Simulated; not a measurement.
**C₂H₂FNO: single points with varied inputs**

How do the results and run time of C₂H₂FNO respond when the settings are drawn wide?

Computed with an electronic-structure code, Gaussian basis. Level: the settings change from run to run.

## 1. The geometry

An earlier PBE0-D4 in a triple-zeta def2 set relaxation fixed the geometry.

SMILES `FC1=NCO1`, 7 atoms, charge 0, spin multiplicity 1.

Atoms are counted from 1 here; the program's logs count them from 0.

Bond lengths: F1–C2 1.291 Å, C2–N3 1.270 Å, C2–O5 1.336 Å, N3–C4 1.465 Å, C4–O5 1.481 Å, C4–H6 1.089 Å, C4–H7 1.089 Å. Angles: F1–C2–N3 132.4°, F1–C2–O5 120.4°, N3–C2–O5 107.2°, C2–N3–C4 82.4°, N3–C4–O5 90.8°, N3–C4–H6 114.9°, N3–C4–H7 114.9°, O5–C4–H6 110.1°, O5–C4–H7 110.1°, H6–C4–H7 113.7°, C2–O5–C4 79.6°.

## 2. HSE06/def2-mTZVPP

Set apart from the defaults: a point charge of 0.50 e beside it, high accuracy.

in.yaml

```yaml
crystal:
  periodic: [false, false, false]
  atoms:
    - {symbol: F, position_ang: [-1.048516, -1.965566, 0.441606]}
    - {symbol: C, position_ang: [-0.514672, -0.825603, 0.153584]}
    - {symbol: N, position_ang: [-0.970220, 0.214189, -0.416460]}
    - {symbol: C, position_ang: [0.388609, 0.705660, -0.172684]}
    - {symbol: O, position_ang: [0.759361, -0.577432, 0.468200]}
    - {symbol: H, position_ang: [0.459786, 1.518107, 0.548555]}
    - {symbol: H, position_ang: [0.986951, 0.862646, -1.068600]}
basis:
  gaussian: {orbitals: def2-mTZVPP, point_charges: [{charge: 0.50, position_ang: [3.916, -0.226, -0.134]}]}
hamiltonian: {xc: {name: HSE06}}
accuracy: high
output: {forces: true}
```

Started as:

```sh
$ dft run in.yaml --threads 2 --pin off --events-out ev --progress --plain --max-ram 4352MiB
```

What it wrote, cut to the lines that bear on the results:

```text
Functional definition: HSE06
  name "HSE06"
  cite "Heyd, Scuseria & Ernzerhof, J. Chem. Phys. 118, 8207 (2003) doi:10.1063/1.1564060"
  cite "Krukau, Vydrov, Izmaylov & Scuseria, J. Chem. Phys. 125, 224106 (2006) doi:10.1063/1.2404663"
  cite "Heyd & Scuseria, J. Chem. Phys. 120, 7274 (2004) doi:10.1063/1.1668634"
  cite "Ernzerhof & Perdew, J. Chem. Phys. 109, 3313 (1998) doi:10.1063/1.476928"
  cite "Perdew, Burke & Ernzerhof, Phys. Rev. Lett. 77, 3865 (1996) doi:10.1103/PhysRevLett.77.3865"
  parent pbe
[...]
  # The whole range is PBE's own exchange, as in plane waves. The composition of these papers is wPBEh.
[...]
2454 factors; integrals over basis functions are off by at most 3.6e-9 eV
94 factors; integrals over basis functions are off by at most 1.6e-9 eV
[...]
mean field -8352.56821507 eV, -306.9512203297 hartree, gradient 3.5e-8 eV, S^2 0.000000; 0 other end points of the search recorded, 0 dependent functions left out
[...]
reference -8352.56821769 eV, -306.9512204259 hartree; 19, 19 occupied and 101, 101 virtual orbitals, 2454 factors
Total energy: -8352.56821769 eV, -306.9512204259 hartree
Atom 0 at    -1.048516    -1.965566     0.441606 Å, force     0.070117     0.067670     0.000136 eV/Å
Atom 1 at    -0.514672    -0.825603     0.153584 Å, force    -0.546469    -0.241957    -0.087786 eV/Å
Atom 2 at    -0.970220     0.214189    -0.416460 Å, force     0.134876     0.000709     0.011138 eV/Å
Atom 3 at     0.388609     0.705660    -0.172684 Å, force    -0.123370     0.205151     0.002641 eV/Å
Atom 4 at     0.759361    -0.577432     0.468200 Å, force     0.549795    -0.025469     0.111592 eV/Å
Atom 5 at     0.459786     1.518107     0.548555 Å, force    -0.027934     0.042358     0.029682 eV/Å
Atom 6 at     0.986951     0.862646    -1.068600 Å, force    -0.024858     0.021112    -0.107693 eV/Å
Dipole moment:     0.196362     0.207935     0.023604 e Å
```

Run time: 8.5 s. Hardware: 2 threads of Arm Neoverse V1, shared host; peak memory 0.49 GiB.

Largest force 0.604 eV/Å, dipole 1.38 D.

## 3. MP2/x2c-TZVPPall

Set apart from the defaults: a grid of angular degree 23.

in.yaml, as its differences from that of step 2:

```diff
@@ -11,5 +11,4 @@
 basis:
-  gaussian: {orbitals: def2-mTZVPP, point_charges: [{charge: 0.50, position_ang: [3.916, -0.226, -0.134]}]}
-hamiltonian: {xc: {name: HSE06}}
-accuracy: high
-output: {forces: true}
+  gaussian: {orbitals: x2c-TZVPPall, final_grid: {core_spheres: 8, valence_spheres: 7, degree: 23}}
+hamiltonian: {xc: {name: HF}}
+correlation: {method: mp2}
```

Same command.

What it wrote:

```text
Functional definition: HF
  name "HF"
  cite "Fock, Z. Phys. 61, 126 (1930) doi:10.1007/BF01340294"
  parent pbe
  exchange = exact_x
  correlation = 0
1173 factors; integrals over basis functions are off by at most 7.7e-4 eV
mean field evaluation 1: about -8320.5953 eV, gradient 4.1e1 eV
mean field evaluation 2: about -8320.9002 eV, gradient 4.1e1 eV
mean field evaluation 4: about -8324.3050 eV, gradient 3.6e0 eV
mean field evaluation 8: about -8324.3603 eV, gradient 4.1e-1 eV
mean field -8324.36150661 eV, -305.9146429132 hartree, gradient 8.8e-6 eV, S^2 0.000000; 0 other end points of the search recorded, 0 dependent functions left out
5 core orbitals not correlated: weight in the atoms' cores, before any rotation towards them, 1.000 or more for the frozen orbitals, at most 0.000 for the correlated occupied ones
reference -8324.36150661 eV, -305.9146429132 hartree; 14, 14 occupied and 164, 164 virtual orbitals, 1173 factors
second order -26.89538661 eV of doubles, -0.00000000 eV of singles
Total energy: -8351.25689322 eV, -306.9030301407 hartree
Relativity: scalar
```

Run time: 2.9 s. Hardware: 2 threads of Arm Neoverse V1, shared host.

## 4. BHLYP/ANO-RCC-VTZP

Set apart from the defaults: charge +1, multiplicity 2, D3(BJ) with three-body dispersion, high accuracy.

in.yaml, as its differences from that of step 3:

```diff
@@ -11,4 +11,6 @@
 basis:
-  gaussian: {orbitals: x2c-TZVPPall, final_grid: {core_spheres: 8, valence_spheres: 7, degree: 23}}
-hamiltonian: {xc: {name: HF}}
-correlation: {method: mp2}
+  gaussian: {orbitals: ANO-RCC-VTZP}
+total_charge: 1
+magnetization: {spin_polarized: true, initial_magnetization: 1}
+hamiltonian: {xc: {name: BHLYP}, dispersion: d3bjatm}
+accuracy: high
```

Same command.

What it wrote:

```text
Functional definition: BHLYP
  name "BHLYP"
  cite "Becke, J. Chem. Phys. 98, 1372 (1993) doi:10.1063/1.464304"
  cite "Becke, Phys. Rev. A 38, 3098 (1988) doi:10.1103/PhysRevA.38.3098"
  cite "Lee, Yang & Parr, Phys. Rev. B 37, 785 (1988) doi:10.1103/PhysRevB.37.785"
  parameter a = 0.5
  exchange = (1 - a)*b88_x + a*exact_x
  correlation = lyp_c
3448 factors; integrals over basis functions are off by at most 3.4e-9 eV
mean field evaluation 1: about -8345.9368 eV, gradient 4.2e1 eV
mean field evaluation 2: about -8345.3019 eV, gradient 4.7e1 eV
mean field evaluation 4: about -8352.0238 eV, gradient 3.0e0 eV
mean field evaluation 8: about -8352.6642 eV, gradient 6.3e-1 eV
mean field evaluation 16: about -8352.6796 eV, gradient 6.4e-3 eV
mean field evaluation 32: about -8352.6796 eV, gradient 8.5e-6 eV
mean field -8352.67961746 eV, -306.9553142921 hartree, gradient 5.5e-8 eV, S^2 0.767973; 2 other end points of the search recorded, 0 dependent functions left out
reference -8352.67964601 eV, -306.9553153411 hartree; 19, 18 occupied and 159, 160 virtual orbitals, 3448 factors
Total energy: -8352.81437210 eV, -306.9602664337 hartree
Relativity: scalar
```

Wall time 1.7 min (2 threads of Arm Neoverse V1, shared host); peak memory 1.1 GiB.

⟨S²⟩ 0.768.

## 5. SPW92/6-31G*

in.yaml, as its differences from that of step 4:

```diff
@@ -11,6 +11,4 @@
 basis:
-  gaussian: {orbitals: ANO-RCC-VTZP}
-total_charge: 1
-magnetization: {spin_polarized: true, initial_magnetization: 1}
-hamiltonian: {xc: {name: BHLYP}, dispersion: d3bjatm}
-accuracy: high
+  gaussian: {orbitals: "6-31G*"}
+hamiltonian: {xc: {name: SPW92}}
+output: {forces: true}
```

Launched as before.

What it wrote, cut to the lines that bear on the results:

```text
Functional definition: SPW92
  name "SPW92"
  cite "Dirac, Proc. Camb. Phil. Soc. 26, 376 (1930) doi:10.1017/S0305004100016108"
  cite "Slater, Phys. Rev. 81, 385 (1951) doi:10.1103/PhysRev.81.385"
  cite "Perdew & Wang, Phys. Rev. B 45, 13244 (1992) doi:10.1103/PhysRevB.45.13244"
[...]
853 factors; their error is unknown
[...]
mean field -8295.90610974 eV, -304.8689263658 hartree, gradient 9.5e-6 eV, S^2 0.000000; 0 other end points of the search recorded, 0 dependent functions left out
[...]
reference -8295.90612372 eV, -304.8689268797 hartree; 19, 19 occupied and 60, 60 virtual orbitals, 853 factors
Total energy: -8295.90612372 eV, -304.8689268797 hartree
Atom 0 at    -1.048516    -1.965566     0.441606 Å, force    -0.122161    -0.278933     0.073443 eV/Å
Atom 1 at    -0.514672    -0.825603     0.153584 Å, force     0.059019    -0.409600     0.184114 eV/Å
Atom 2 at    -0.970220     0.214189    -0.416460 Å, force    -0.375307     0.839230    -0.461712 eV/Å
Atom 3 at     0.388609     0.705660    -0.172684 Å, force    -0.490474    -0.598903     0.082202 eV/Å
Atom 4 at     0.759361    -0.577432     0.468200 Å, force     0.616198     0.022125     0.192676 eV/Å
Atom 5 at     0.459786     1.518107     0.548555 Å, force     0.040090     0.357549     0.321308 eV/Å
Atom 6 at     0.986951     0.862646    -1.068600 Å, force     0.272636     0.068531    -0.392029 eV/Å
Dipole moment:     0.318529     0.163763     0.037493 e Å
```

It took 0.7 s on 2 threads of Arm Neoverse V1, shared host.

Largest force 1.029 eV/Å, dipole 1.73 D.

## 6. SVWN5/aug-cc-pVTZ

Options: multiplicity 3.

in.yaml, as its differences from that of step 5:

```diff
@@ -11,4 +11,4 @@
 basis:
-  gaussian: {orbitals: "6-31G*"}
-hamiltonian: {xc: {name: SPW92}}
-output: {forces: true}
+  gaussian: {orbitals: aug-cc-pVTZ}
+magnetization: {spin_polarized: true, initial_magnetization: 2}
+hamiltonian: {xc: {name: SVWN5}}
```

Same command.

What it wrote:

```text
Functional definition: SVWN5
  name "SVWN5"
  cite "Dirac, Proc. Camb. Phil. Soc. 26, 376 (1930) doi:10.1017/S0305004100016108"
  cite "Slater, Phys. Rev. 81, 385 (1951) doi:10.1103/PhysRev.81.385"
  cite "Vosko, Wilk & Nusair, Can. J. Phys. 58, 1200 (1980) doi:10.1139/p80-159"
  exchange = slater_x
  correlation = vwn5_c
1152 factors; their error is unknown
mean field evaluation 1: about -8285.6580 eV, gradient 4.4e1 eV
mean field evaluation 2: about -8260.8178 eV, gradient 8.6e1 eV
mean field evaluation 4: about -8292.7965 eV, gradient 1.8e1 eV
mean field evaluation 8: about -8293.9752 eV, gradient 2.6e-1 eV
mean field evaluation 16: about -8293.9349 eV, gradient 5.3e-4 eV
mean field evaluation 32: about -8290.2697 eV, gradient 1.6e1 eV
mean field evaluation 64: about -8293.0856 eV, gradient 5.5e0 eV
mean field -8293.93486523 eV, -304.7964844663 hartree, gradient 2.4e-5 eV, S^2 2.003423; 8 other end points of the search recorded, 0 dependent functions left out
reference -8293.93492652 eV, -304.7964867186 hartree; 20, 18 occupied and 256, 258 virtual orbitals, 1152 factors
Total energy: -8293.93492652 eV, -304.7964867186 hartree
```

Run time: 14 s. Hardware: 2 threads of Arm Neoverse V1, shared host; peak memory 0.68 GiB.

⟨S²⟩ 2.003.

## 7. B3LYP5/def2-TZVP

Options: a grid of angular degree 11.

in.yaml, as its differences from that of step 6:

```diff
@@ -11,4 +11,3 @@
 basis:
-  gaussian: {orbitals: aug-cc-pVTZ}
-magnetization: {spin_polarized: true, initial_magnetization: 2}
-hamiltonian: {xc: {name: SVWN5}}
+  gaussian: {orbitals: def2-TZVP, final_grid: {core_spheres: 5, valence_spheres: 4, degree: 11}}
+hamiltonian: {xc: {name: B3LYP5}}
```

Same command.

What it wrote, cut to the lines that bear on the results:

```text
Functional definition: B3LYP5
  name "B3LYP5"
  cite "Stephens, Devlin, Chabalowski & Frisch, J. Phys. Chem. 98, 11623 (1994) doi:10.1021/j100096a001"
  cite "Becke, Phys. Rev. A 38, 3098 (1988) doi:10.1103/PhysRevA.38.3098"
  cite "Lee, Yang & Parr, Phys. Rev. B 37, 785 (1988) doi:10.1103/PhysRevB.37.785"
  cite "Vosko, Wilk & Nusair, Can. J. Phys. 58, 1200 (1980) doi:10.1139/p80-159"
[...]
910 factors; their error is unknown
[...]
mean field -8358.25374657 eV, -307.1601597587 hartree, gradient 3.3e-5 eV, S^2 0.000000; 0 other end points of the search recorded, 0 dependent functions left out
reference -8358.25391664 eV, -307.1601660086 hartree; 19, 19 occupied and 148, 148 virtual orbitals, 910 factors
Total energy: -8358.25391664 eV, -307.1601660086 hartree
```

Run time: 1.5 s. Hardware: 2 threads of Arm Neoverse V1, shared host.

## 8. B97M-V/def2-SVPD

Set apart from the defaults: high accuracy.

in.yaml, as its differences from that of step 7:

```diff
@@ -11,3 +11,5 @@
 basis:
-  gaussian: {orbitals: def2-TZVP, final_grid: {core_spheres: 5, valence_spheres: 4, degree: 11}}
-hamiltonian: {xc: {name: B3LYP5}}
+  gaussian: {orbitals: def2-SVPD}
+hamiltonian: {xc: {name: B97M-V}}
+accuracy: high
+output: {forces: true}
```

Same command.

What it wrote, cut to the lines that bear on the results:

```text
Functional definition: B97M-V
  name "B97M-V"
  cite "Mardirossian & Head-Gordon, J. Chem. Phys. 142, 074111 (2015) doi:10.1063/1.4907719"
  cite "Becke, J. Chem. Phys. 107, 8554 (1997) doi:10.1063/1.475007"
  cite "Vydrov & Van Voorhis, J. Chem. Phys. 133, 244103 (2010) doi:10.1063/1.3521275"
  # Of w^i u^j: cxij and so on, Table III.
[...]
  gx(w, u) = cx00 + cx01*u + cx02*u^2 + (cx10 + cx11*u)*w
  gss(w, u) = css00 + css02*u^2 + css10*w + (css32*w^3 + css42*w^4)*u^2
  gos(w, u) = cos00 + cos01*u + cos03*u^3 + cos10*w + cos32*w^3*u^2
[...]
      + integral(e_c_pw_mod_opposite_spin*gos(b97_w_opposite, b97_u_opposite)) + vv10(b, c)
2489 factors; integrals over basis functions are off by at most 3.2e-9 eV
[...]
mean field -8350.66853847 eV, -306.8814085022 hartree, gradient 6.2e-8 eV, S^2 0.000000; 0 other end points of the search recorded, 0 dependent functions left out
[...]
reference -8350.66854415 eV, -306.8814087109 hartree; 19, 19 occupied and 103, 103 virtual orbitals, 2489 factors
Total energy: -8350.66854415 eV, -306.8814087109 hartree
Atom 0 at    -1.048516    -1.965566     0.441606 Å, force    -0.037164    -0.101419     0.029219 eV/Å
Atom 1 at    -0.514672    -0.825603     0.153584 Å, force     0.115781    -0.039078     0.052292 eV/Å
Atom 2 at    -0.970220     0.214189    -0.416460 Å, force     0.064170     0.169049    -0.046733 eV/Å
Atom 3 at     0.388609     0.705660    -0.172684 Å, force    -0.204278    -0.037244    -0.052187 eV/Å
Atom 4 at     0.759361    -0.577432     0.468200 Å, force    -0.017970    -0.063051     0.020545 eV/Å
Atom 5 at     0.459786     1.518107     0.548555 Å, force     0.018743     0.061901     0.062808 eV/Å
Atom 6 at     0.986951     0.862646    -1.068600 Å, force     0.060717     0.009842    -0.065943 eV/Å
Dipole moment:     0.316934     0.208917     0.018670 e Å
```

Run time: 42 s. Hardware: 2 threads of Arm Neoverse V1, shared host; peak memory 0.57 GiB.

Largest force 0.214 eV/Å, dipole 1.83 D.

## 9. r2SCANh/6-31++G**

Set apart from the defaults: charge -1, multiplicity 2.

in.yaml, as its differences from that of step 8:

```diff
@@ -11,5 +11,5 @@
 basis:
-  gaussian: {orbitals: def2-SVPD}
-hamiltonian: {xc: {name: B97M-V}}
-accuracy: high
-output: {forces: true}
+  gaussian: {orbitals: "6-31++G**"}
+total_charge: -1
+magnetization: {spin_polarized: true, initial_magnetization: 1}
+hamiltonian: {xc: {name: r2SCANh}}
```

The command is unchanged.

What it wrote, cut to the lines that bear on the results:

```text
Functional definition: r2SCANh
  name "r2SCANh"
  cite "Bursch, Neugebauer, Ehlert & Grimme, J. Chem. Phys. 156, 134105 (2022) doi:10.1063/5.0086040"
  cite "Furness, Kaplan, Ning, Perdew & Sun, J. Phys. Chem. Lett. 11, 8208 (2020) doi:10.1021/acs.jpclett.0c02405"
  cite "Furness, Kaplan, Ning, Perdew & Sun, J. Phys. Chem. Lett. 11, 9248 (2020) doi:10.1021/acs.jpclett.0c03077"
  parent r2scan
[...]
1008 factors; their error is unknown
[...]
mean field -8353.61975346 eV, -306.9898636527 hartree, gradient 2.2e-5 eV, S^2 0.750148; 5 other end points of the search recorded, 0 dependent functions left out
reference -8353.61977967 eV, -306.9898646160 hartree; 20, 19 occupied and 87, 88 virtual orbitals, 1008 factors
Total energy: -8353.61977967 eV, -306.9898646160 hartree
```

It took 30 s on 2 threads of Arm Neoverse V1, shared host.

⟨S²⟩ 0.750.

## 10. PBE/def2-TZVPD

This run has charge -1, multiplicity 2, D4 dispersion, relativity set to scalar.

in.yaml, as its differences from that of step 9:

```diff
@@ -11,5 +11,5 @@
 basis:
-  gaussian: {orbitals: "6-31++G**"}
+  gaussian: {orbitals: def2-TZVPD}
 total_charge: -1
 magnetization: {spin_polarized: true, initial_magnetization: 1}
-hamiltonian: {xc: {name: r2SCANh}}
+hamiltonian: {xc: {name: PBE}, dispersion: d4, pseudopotentials: {relativity: scalar}}
```

The command is unchanged.

What it wrote, cut to the lines that bear on the results:

```text
Functional definition: PBE
  name "PBE"
  cite "Perdew, Burke & Ernzerhof, Phys. Rev. Lett. 77, 3865 (1996) doi:10.1103/PhysRevLett.77.3865"
  parent pbe
[...]
1010 factors; their error is unknown
[...]
a density is far from that of the atoms, so the factors are made again for it
1436 factors; integrals over basis functions are off by at most 8.1e-4 eV
mean field -8357.53338964 eV, -307.1336871295 hartree, gradient 2.1e-5 eV, S^2 0.750096; 0 other end points of the search recorded, 0 dependent functions left out
reference -8357.53342472 eV, -307.1336884190 hartree; 20, 19 occupied and 189, 190 virtual orbitals, 1436 factors
Total energy: -8357.66789994 eV, -307.1386302921 hartree
Relativity: scalar
```

It took 32 s on 2 threads of Arm Neoverse V1, shared host; peak memory 0.7 GiB.

⟨S²⟩ 0.750.

## 11. All runs side by side

```csv
level,charge,multiplicity,geometry,functions,energy (eV),time
HSE06/def2-mTZVPP,0,1,"relaxed, point charge",120,-8352.568,8.5 s
MP2/x2c-TZVPPall,0,1,relaxed,183,-8351.257,2.9 s
BHLYP/ANO-RCC-VTZP,1,2,relaxed,178,-8352.814,1.7 min
SPW92/6-31G*,0,1,relaxed,79,-8295.906,0.7 s
SVWN5/aug-cc-pVTZ,0,3,relaxed,276,-8293.935,14 s
B3LYP5/def2-TZVP,0,1,relaxed,167,-8358.254,1.5 s
B97M-V/def2-SVPD,0,1,relaxed,122,-8350.669,42 s
r2SCANh/6-31++G**,-1,2,relaxed,107,-8353.620,30 s
PBE/def2-TZVPD,-1,2,relaxed,209,-8357.668,32 s
```

## 12. What came out

| quantity | value |
| --- | --- |
| runs | 9 |
| quickest | SPW92/6-31G*, 0.7 s |
| slowest | BHLYP/ANO-RCC-VTZP, 1.7 min |
| spread of total energies, same state and geometry | 62.3 eV |
| dipole, same state and geometry | 1.73 to 1.83 D |

What this shows: BHLYP/ANO-RCC-VTZP took 145 times as long as SPW92/6-31G*. The jobs differ in tasks and options as well as level. The totals spread over 62 eV; they can't be compared across methods or bases. At the PBE0-D4/def2-TZVP geometry and in the same state, runs without warnings or point charges leave forces up to 1.03 eV/Å (SPW92/6-31G*).
